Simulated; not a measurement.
# SiP (doublet): trial inputs and their diagnosis

3 inputs are run for SiP (doublet) as typed; the log has to tell whether the result can be used and what must change.

Method: the settings change from run to run; program: unnamed code, Gaussian basis.

15 further runs of the same task are left out: 9 that didn't finish, 6 set aside as unsound or not needed.

## Step 1: The geometry

The geometry is a PBE0/def2-TZVP stationary point (not a proven minimum) of the parent state, kept for this charge and spin.

2 atoms, charge 0, spin multiplicity 2.

Atoms are counted from 1 here; the program's logs count them from 0.

Bond lengths: Si1–P2 2.343 Å.

## Step 2: Input 1

in.yaml

```yaml
crystal:
  periodic: [false, false, false]
  atoms:
    - {symbol: Si, position_ang: [0.000000, 0.000000, 0.000000]}
    - {symbol: P, position_ang: [0.000000, 0.000000, 2.343000]}
basis:
  gaussian: {orbitals: def2-SVP}
magnetization: {spin_polarized: false, initial_magnetization: 1}
correlation: {method: sc_nevpt2, electrons: outside_noble_gas, active_space: {window: {electrons: 1, orbitals: 5}, states: [{multiplicity: 2, weights: [1, 1, 1, 1]}]}}
scf: {lower_state_search: light}
output: {forces: true}
```

Started as:

```sh
$ dft run in.yaml --threads 1 --pin off --events-out ev --progress --plain --max-ram 2393MiB
```

What it wrote:

```text
Functional definition: HF
  name "HF"
  cite "Fock, Z. Phys. 61, 126 (1930) doi:10.1007/BF01340294"
  parent pbe
  exchange = exact_x
  correlation = 0
510 factors; integrals over basis functions are off by at most 1.2e-7 eV
mean field evaluation 1: about -17125.0679 eV, gradient 1.2e1 eV
mean field evaluation 2: about -17125.0686 eV, gradient 1.2e1 eV
mean field evaluation 4: about -17125.8525 eV, gradient 1.7e0 eV
mean field evaluation 8: about -17125.9189 eV, gradient 1.2e-1 eV
mean field evaluation 16: about -17125.7377 eV, gradient 2.7e0 eV
mean field evaluation 32: about -17124.6464 eV, gradient 2.2e-1 eV
mean field evaluation 64: about -17124.6467 eV, gradient 2.2e-1 eV
mean field -17125.91946590 eV, -629.3659320067 hartree, gradient 4.6e-6 eV, S^2 0.750000; 9 other end points of the search recorded, 0 dependent functions left out
reference -17125.91946590 eV, -629.3659320067 hartree; 15, 14 occupied and 21, 22 virtual orbitals, 510 factors
state -17125.67438867 eV, -629.3569255846 hartree
state -17123.56692524 eV, -629.2794777321 hartree
state -17122.78277155 eV, -629.2506606153 hartree
state -17119.96017969 eV, -629.1469322780 hartree
state -17125.67438867 eV, -629.3569255846 hartree; corrected -17130.65097420 eV, -629.5398117295 hartree
state -17123.56692524 eV, -629.2794777321 hartree; corrected -17127.62005609 eV, -629.4284275436 hartree
state -17122.78277155 eV, -629.2506606153 hartree; corrected -17128.33576798 eV, -629.4547294701 hartree
state -17119.96017969 eV, -629.1469322780 hartree; corrected -17124.21572972 eV, -629.3033208568 hartree
WARN: 1 active orbitals are nearly empty or full. The corrections depend on them more than the energy does, and are more stable in an active space without them
the calculation of the forces begins
Error: an active orbital is full or empty, and SC-NEVPT2 has no forces then: leave it out of the active space
```

Wall time 3.6 s (1 thread of Intel Xeon Platinum 8259CL at 2.50GHz, shared host).

**Diagnosis.** The run stopped with an error. It says: «an active orbital is full or empty, and SC-NEVPT2 has no forces then: leave it out of the active space». Cure: drop the forces, or choose an active space whose orbitals are all partly filled.

## Step 3: Input 2

in.yaml

```yaml
crystal:
  periodic: [false, false, false]
  atoms:
    - {symbol: Si, position_ang: [0.000000, 0.000000, 0.000000]}
    - {symbol: P, position_ang: [0.000000, 0.000000, 2.343000]}
basis:
  gaussian: {orbitals: "6-31++G**"}
magnetization: {spin_polarized: false, initial_magnetization: 1}
correlation: {method: sc_nevpt2, electrons: outside_noble_gas}
scf: {omitted_lower_state_checks: [cluster_reference]}
```

Same command.

What it wrote:

```text
Error: this correlation method needs an active space: name one as the reference
```

It took 0.03 s on 1 thread of Intel Xeon Platinum 8259CL at 2.50GHz, shared host.

Diagnosis: The run was refused. This method needs an active space and has none. Fix: add an active_space block.

## Step 4: Input 3

in.yaml

```yaml
crystal:
  periodic: [false, false, false]
  atoms:
    - {symbol: Si, position_ang: [0.000000, 0.000000, 0.000000]}
    - {symbol: P, position_ang: [0.000000, 0.000000, 1.239916]}
basis:
  gaussian: {orbitals: "6-31++G**"}
magnetization: {spin_polarized: false, initial_magnetization: 1}
correlation: {active_space: {window: {electrons: 7, orbitals: 4}, states: [{multiplicity: 2, weights: [0.5, 1]}]}}
accuracy: high
```

Launched as before.

What it wrote:

```text
Functional definition: HF
  name "HF"
  cite "Fock, Z. Phys. 61, 126 (1930) doi:10.1007/BF01340294"
  parent pbe
  exchange = exact_x
  correlation = 0
719 factors; integrals over basis functions are off by at most 4.1e-9 eV
mean field evaluation 1: about -17105.3008 eV, gradient 1.2e1 eV
mean field evaluation 2: about -17105.4085 eV, gradient 1.2e1 eV
mean field evaluation 4: about -17105.9471 eV, gradient 1.8e0 eV
mean field evaluation 8: about -17105.9717 eV, gradient 3.6e-1 eV
mean field evaluation 16: about -17105.9777 eV, gradient 3.0e-7 eV
mean field -17105.97771864 eV, -628.6330863119 hartree, gradient 2.0e-8 eV, S^2 0.750000; 0 other end points of the search recorded, 0 dependent functions left out
reference -17105.97771864 eV, -628.6330863119 hartree; 15, 14 occupied and 31, 32 virtual orbitals, 719 factors
state -17105.79700016 eV, -628.6264450303 hartree
state -17101.66071064 eV, -628.4744391939 hartree
Total energy: -17103.03947381 eV, -628.5251078060 hartree
```

Run time: 3 s. Hardware: 1 thread of Intel Xeon Platinum 8259CL at 2.50GHz, shared host.

What is wrong: The run converged, which proves nothing about the input. The coordinates are scaled by the bohr-ångström factor. The shortest distance is 1.24 Å, against 2.34 Å in the geometry of step 1. Its energy belongs to another geometry. To mend it, restore the coordinates in ångström.

## Step 5: How the runs ended

| input | level | ended | cause | time |
| --- | --- | --- | --- | --- |
| 1 | NEVPT2(1,5)/def2-SVP | stopped by an error | an active orbital is full or empty, and SC-NEVPT2 has no forces then: leave it out of the active space | 3.6 s |
| 2 | 'sc_nevpt2'/6-31++G** | refused | this method needs an active space and has none | 0.03 s |
| 3 | CASSCF(7,4)/6-31++G** | converged | the coordinates are scaled by the bohr-ångström factor | 3 s |

1 stopped by an error, 1 refused, 1 converged. The input that converges on a wrong geometry or spin is the dangerous one: no error points at it, so geometry and ⟨S²⟩ have to be checked.
